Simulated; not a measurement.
Question: MgF$_{2}$ (rutile, space group No. 136) is relaxed with DFT-HSE06 with PAW potentials. What lattice parameters of the conventional cell result?

Answer: a = 4.640 Å, c = 3.055 Å.

Question: Give the free coordinates with the occupied sites.

Answer: In one choice of origin and axes:

```csv
atom,site,symmetry,x,y,z
Mg,2a,m.mm,0.0000,0.0000,0.0000
F,4f,m.2m,0.3034,0.3034,0.0000
```

Question: Is it a metal or does it have a gap at this level?

Answer: A gap of 9.40 eV, direct.

Measured, for comparison: gap (eV) 12.40 [temperature not stated; as given in Andrés Aguado, Andrés Ayuela, José M. López et al., Journal of the Physical Society of Japan (1999), arXiv:cond-mat/9901145] against 9.40. The calculation is for a static lattice.

Space group P4_2/mnm (rutile). Symmetry was held in the HSE06 relaxation. The hybrid was solved on a coarse mesh, the path and, where they were found, the r²SCAN edge points; its band edges are the extreme levels among these.

Potentials: the later of the program's two PAW sets.
